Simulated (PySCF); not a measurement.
# B3LYP/def2-TZVP run of [NH4]+ (ammonium)

Aim: the vertical ionisation energy of [NH4]+ (ammonium) at B3LYP/def2-TZVP, from 2 runs. 

Program for the calculation: PySCF 2.14.0.

**Experimental background.**

The rotational data for the gas-phase ion belong to the deuterated isotopologue $\mathrm{NH_3D^+}$, a prolate symmetric top. Its ground-state constant is $B_0 = 131412.1315 \pm 0.013$ MHz ($1\sigma$), from millimetre-wave action spectroscopy of ions in a 4 K trap, fitted together with earlier ro-vibrational data [2]. The $J_K = 1_0$–$0_0$ frequency, equal to $2B_0 - 4D_J$, is $262817 \pm 6$ MHz ($3\sigma$), derived from infrared laser spectra, in a discharge, of the isotopologue's $\nu_4$ band, which is an N–H stretch and not the bend that carries this label in $\mathrm{NH_4^+}$ [1]. Zero-point motion places $B_0$ slightly below the equilibrium constant.

The vibrational values come from infrared spectra of ions in ices. The $\nu_4$ bend lies near 1450 cm$^{-1}$ in unphotolysed HNCO/NH$_3$ ice warmed to 120 K [4], near 1475 cm$^{-1}$ in photolysed H$_2$O/CO$_2$/NH$_3$/O$_2$ ices at 160 K [4], and near 1490 cm$^{-1}$ in ion-irradiated H$_2$O:NH$_3$:CO ice at 13 K [3]. Differences in matrix, counterion and temperature may explain the spread. A broad feature at 3000 cm$^{-1}$ in the HNCO/NH$_3$ ice is assigned to $\nu_1$, following earlier literature, and blends with overtones and combinations [4]. That stretch is infrared-inactive in the free tetrahedral ion, so the feature is a doubtful measure of its frequency.

Sources

[1] "Improved determination of the 1(0)-0(0) rotational frequency of NH3D+ from the high resolution spectrum of the v4 infrared band" (2013, arXiv:1306.3792)
[2] "Laboratory rotational ground state transitions of NH$_3$D$^+$ and CF$^+$" (2016, arXiv:1607.02369)
[3] "Radiolysis of ammonia-containing ices by energetic, heavy and highly charged ions inside dense astrophysical environments" (2009, arXiv:0910.3595)
[4] "Origin of the 6.85 micron band near young stellar objects: The ammonium ion (NH4+) revisited" (2002, arXiv:astro-ph/0212230)

This is context; the session makes no direct comparison.

### 1 Starting point

[NH4]+: 5 atoms, total charge +1, spin state singlet. As SMILES, `[NH4+]`. Geometry: relaxed at GFN2-xTB.

Bond lengths: N1–H2 1.030 Å, N1–H3 1.029 Å, N1–H4 1.030 Å, N1–H5 1.030 Å. Angles: H2–N1–H3 109.5°, H2–N1–H4 109.4°, H2–N1–H5 109.5°, H3–N1–H4 109.5°, H3–N1–H5 109.4°, H4–N1–H5 109.5°.

### 2 A single-point energy at B3LYP/def2-TZVP

The input, run.py:

```python
from pyscf import gto, dft

mol = gto.M(
    atom='''
N      0.000151     0.000094    -0.000019
H      0.861469    -0.851737     1.522458
H     -1.847963     0.411091     0.447015
H      0.045505    -1.204417    -1.527314
H      0.940857     1.644969    -0.442139
''',
    charge=1,
    basis='def2-tzvp',
    spin=0,
    max_memory=1860,
    verbose=4,
    unit='bohr',
)

mf = dft.RKS(mol, xc='b3lyp')
mf.grids.level = 3
mf.conv_tol = 1e-10
mf.kernel()
if not mf.converged:
    mf = mf.newton().run(mf.mo_coeff, mf.mo_occ)

e_final = mf.e_tot
print('E(%s) = %.9f' % ('B3LYP', e_final))
```

The run is started by

```sh
$ OMP_NUM_THREADS=1 python run.py
```

The log of the run:

```text
PySCF version 2.14.0

[INPUT] num. atoms = 5
[INPUT] num. electrons = 10
[INPUT] charge = 1
[INPUT] spin (= nelec alpha-beta = 2S) = 0
[INPUT] symmetry False subgroup None
[INPUT] Mole.unit = bohr
[INPUT] Symbol           X                Y                Z      unit          X                Y                Z       unit  Magmom
[INPUT]  1 N      0.000079905759   0.000049742658  -0.000010054367 AA    0.000151000000   0.000094000000  -0.000019000000 Bohr   0.0
[INPUT]  2 H      0.455869762714  -0.450719810097   0.805650078183 AA    0.861469000000  -0.851737000000   1.522458000000 Bohr   0.0
[INPUT]  3 H     -0.977899906223   0.217539988814   0.236550150939 AA   -1.847963000000   0.411091000000   0.447015000000 Bohr   0.0
[INPUT]  4 H      0.024080208983  -0.637350028845  -0.808219762719 AA    0.045505000000  -1.204417000000  -1.527314000000 Bohr   0.0
[INPUT]  5 H      0.497880083135   0.870480107470  -0.233969882859 AA    0.940857000000   1.644969000000  -0.442139000000 Bohr   0.0

nuclear repulsion = 16.2800326474841
number of shells = 27
number of NR pGTOs = 78
number of NR cGTOs = 55
basis = def2-tzvp
ecp = {}

******** <class 'pyscf.dft.rks.RKS'> ********
method = RKS
initial guess = minao
damping factor = 0
level_shift factor = 0
DIIS = <class 'pyscf.scf.diis.CDIIS'>
diis_start_cycle = 1
diis_space = 8
diis_damp = 0
SCF conv_tol = 1e-10
SCF conv_tol_grad = None
SCF max_cycles = 50
direct_scf = True
direct_scf_tol = 1e-13
XC library pyscf.dft.libxc version 7.0.0
    S. Lehtola, C. Steigemann, M. J.T. Oliveira, and M. A.L. Marques.,  SoftwareX 7, 1–5 (2018)
XC functionals = b3lyp
    P. J. Stephens, F. J. Devlin, C. F. Chabalowski, and M. J. Frisch.,  J. Phys. Chem. 98, 11623 (1994)
radial grids:
    Treutler-Ahlrichs [JCP 102, 346 (1995); DOI:10.1063/1.469408] (M4) radial grids

becke partition: Becke, JCP 88, 2547 (1988); DOI:10.1063/1.454033
pruning grids: <function nwchem_prune>
grids dens level: 3
symmetrized grids: False
atomic radii adjust function: <function treutler_atomic_radii_adjust>
small_rho_cutoff = 0
Set gradient conv threshold to 1e-05
Initial guess from minao.
tot grids = 53136
init E= -57.1450584916959
  HOMO = -0.52857471763189  LUMO = -0.0200830105281788  gap/eV = 13.83676
cycle= 1 E= -56.9194117148305  delta_E= 0.226  |g|= 0.119  |ddm|= 1.17
  HOMO = -0.831935786678627  LUMO = -0.238779733636136  gap/eV = 16.14060
cycle= 2 E= -56.9237104679554  delta_E= -0.0043  |g|= 0.0236  |ddm|= 0.148
  HOMO = -0.828168433284306  LUMO = -0.235155728069088  gap/eV = 16.13670
cycle= 3 E= -56.92371503562  delta_E= -4.57e-06  |g|= 0.0202  |ddm|= 0.0171
  HOMO = -0.824003515765821  LUMO = -0.233716076080903  gap/eV = 16.06254
cycle= 4 E= -56.9237907218864  delta_E= -7.57e-05  |g|= 0.00208  |ddm|= 0.00884
  HOMO = -0.824389340470721  LUMO = -0.233804034236513  gap/eV = 16.07064
cycle= 5 E= -56.9237915654237  delta_E= -8.44e-07  |g|= 4.49e-05  |ddm|= 0.000849
  HOMO = -0.824374429263085  LUMO = -0.233795573318876  gap/eV = 16.07047
cycle= 6 E= -56.9237915658559  delta_E= -4.32e-10  |g|= 8.77e-07  |ddm|= 3.79e-05
  HOMO = -0.824374640972384  LUMO = -0.23379567919627  gap/eV = 16.07047
cycle= 7 E= -56.9237915658559  delta_E= 2.84e-14  |g|= 1.22e-07  |ddm|= 6.16e-07
  HOMO = -0.824374653947936  LUMO = -0.2337956881357  gap/eV = 16.07047
Extra cycle  E= -56.9237915658559  delta_E=    0  |g|= 8.26e-08  |ddm|= 9.78e-08
converged SCF energy = -56.9237915658559
E(B3LYP) = -56.923791566
```

Run time: 1.9 s. Hardware: 1 thread of Arm Neoverse V1, shared host; peak memory 0.23 GiB.

### 3 Doublet [NH4]2+ at the same level

The input, input.py:

```python
from pyscf import gto, dft

mol = gto.Mole()
mol.atom = '''
N      0.000151     0.000094    -0.000019
H      0.861469    -0.851737     1.522458
H     -1.847963     0.411091     0.447015
H      0.045505    -1.204417    -1.527314
H      0.940857     1.644969    -0.442139
'''
mol.spin = 1
mol.charge = 2
mol.max_memory = 1860
mol.basis = 'def2-tzvp'
mol.verbose = 4
mol.unit = 'bohr'
mol.build()

mf = dft.UKS(mol)
mf.xc = 'b3lyp'
mf.grids.level = 3
mf.conv_tol = 1e-10
mf.kernel()
if not mf.converged:
    mf = mf.newton().run(mf.mo_coeff, mf.mo_occ)

e_final = mf.e_tot
print('E(%s) = %.9f' % ('B3LYP', e_final))
```

The run is started by

```sh
$ OMP_NUM_THREADS=1 python input.py
```

The log of the run:

```text
PySCF version 2.14.0

[INPUT] num. atoms = 5
[INPUT] num. electrons = 9
[INPUT] charge = 2
[INPUT] spin (= nelec alpha-beta = 2S) = 1
[INPUT] symmetry False subgroup None
[INPUT] Mole.unit = bohr
[INPUT] Symbol           X                Y                Z      unit          X                Y                Z       unit  Magmom
[INPUT]  1 N      0.000079905759   0.000049742658  -0.000010054367 AA    0.000151000000   0.000094000000  -0.000019000000 Bohr   0.0
[INPUT]  2 H      0.455869762714  -0.450719810097   0.805650078183 AA    0.861469000000  -0.851737000000   1.522458000000 Bohr   0.0
[INPUT]  3 H     -0.977899906223   0.217539988814   0.236550150939 AA   -1.847963000000   0.411091000000   0.447015000000 Bohr   0.0
[INPUT]  4 H      0.024080208983  -0.637350028845  -0.808219762719 AA    0.045505000000  -1.204417000000  -1.527314000000 Bohr   0.0
[INPUT]  5 H      0.497880083135   0.870480107470  -0.233969882859 AA    0.940857000000   1.644969000000  -0.442139000000 Bohr   0.0

nuclear repulsion = 16.2800326474841
number of shells = 27
number of NR pGTOs = 78
number of NR cGTOs = 55
basis = def2-tzvp
ecp = {}

[... 33 lines left out ...]
WARN: beta  nocc = 4  HOMO -0.528609007312036 >= LUMO -0.528574717631891
[... 74 lines left out ...]
converged SCF energy = -55.9510776745873  <S^2> = 0.75186165  2S+1 = 2.0018608
E(B3LYP) = -55.951077675
```

It took 5.4 s on 1 thread of Arm Neoverse V1, shared host; peak memory 0.24 GiB.

### 4 Summary of results

At B3LYP/def2-TZVP:

```
                                            quantity         value
                        singlet [NH4]+: total energy  -56.92379 Eh
                         singlet [NH4]+: HOMO energy     -22.43 eV
                         singlet [NH4]+: LUMO energy      -6.36 eV
                       singlet [NH4]+: HOMO–LUMO gap      16.07 eV
                       doublet [NH4]2+: total energy  -55.95108 Eh
 doublet [NH4]2+: HOMO energy (highest over α and β)     -33.76 eV
  doublet [NH4]2+: LUMO energy (lowest over α and β)     -30.51 eV
                               doublet [NH4]2+: ⟨S²⟩         0.752
vertical ionisation energy (to the doublet dication)     26.469 eV
```

In words: The vertical ionisation energy comes to 26.47 eV (2554 kJ/mol). −ε(HOMO) before ionisation, 22.43 eV, is 4.04 eV below this ionisation energy. Mulliken charges (doublet [NH4]2+) run from -0.02 on N1 to +0.51 on H2; they depend strongly on the basis.
